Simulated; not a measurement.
Input:

InSb:
```
InSb
1.0
    0.00000     3.27803     3.27803
    3.27803     0.00000     3.27803
    3.27803     3.27803     0.00000
Sb In
1 1
Direct
  0.75000   0.75000   0.75000
  0.00000   0.00000   0.00000
```

This is the r²SCAN-relaxed structure.

All from plane-wave PAW r²SCAN, unless another level is named. Estimate the Debye temperature from the elastic constants.

204 K.

Give the elastic constants (relaxed ions, GPa).

C11 = 63.7, C12 = 33.5, C44 = 29.6.

Predict the highest zone-centre frequency.

174 cm^-1.

Space group F-43m (zinc blende). The r²SCAN relaxation kept the symmetry of its start; of distortions, only those at the zone centre were tested. The measured gap is 0.26 eV (E0, Γ; static lattice; as given in arXiv:2302.06325), which this level misses. As this level gives no gap, shear constants depend on the k-mesh and smearing (Fermi–Dirac, 0.1 eV here). As this level gives no gap, phonon frequencies hold no LO–TO term and depend on the k-mesh and smearing (Fermi–Dirac, 0.1 eV here). Scalar-relativistic: spin–orbit coupling is off unless named, which matters more the heavier the elements.

Potentials: the later of the program's two PAW sets.
